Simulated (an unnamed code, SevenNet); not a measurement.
**How well does each level of theory give the enthalpy of formation of zinc-blende AlSb?**

Reference value: -0.260 ± 0.005 eV/atom (measured, 298 K, copied from a table, unchecked, no zero-point or thermal correction; as tabulated in Wang et al. (2021), doi:10.1038/s41598-021-94550-5).

```csv
level (code),value (eV/atom)
SevenNet-l3i5,-0.177
LDA (unnamed code),-0.151
PBE (unnamed code),-0.175
PBEsol-D3(BJ) (unnamed code),(withheld)
r²SCAN+rVV10 (unnamed code),-0.238
```

### Question
Fill in the missing entries.

### Answer

- PBEsol-D3(BJ) (unnamed code), value (eV/atom): -0.033

Differences against the reference: SevenNet-l3i5 +0.083 eV/atom, LDA +0.109 eV/atom, PBE +0.085 eV/atom, PBEsol-D3(BJ) +0.227 eV/atom, r²SCAN+rVV10 +0.022 eV/atom.

Once the reference is moved by up to 0.100 eV/atom (a margin picked here for doubts on the reference and the settings, and for temperature and zero-point motion) and values within 0.010 eV/atom count as equal, the nearest can be r²SCAN+rVV10 (+0.022 eV/atom), SevenNet-l3i5 (+0.083 eV/atom), PBE (+0.085 eV/atom) or LDA (+0.109 eV/atom). Farthest off among them: PBEsol-D3(BJ) (+0.227 eV/atom).

The reference isn't brought to a static lattice, while the calculations are for one, so the differences are not the levels' errors alone.  Density-functional levels without +SOC have no spin–orbit coupling, which shifts binding energies of heavy elements. PBE: an element that serves as reference has a cell well above its measured volume. Each level is taken at its own relaxed cell. Cutoffs differ between the levels. The unnamed code's density-functional and Hartree–Fock values are scalar-relativistic unless marked +SOC, with PAW data made under PBE.

Machine-learned potentials (SevenNet-l3i5) are trained on DFT data: a solid inside that data is no test of them.

Differences are worked out from the printed values.
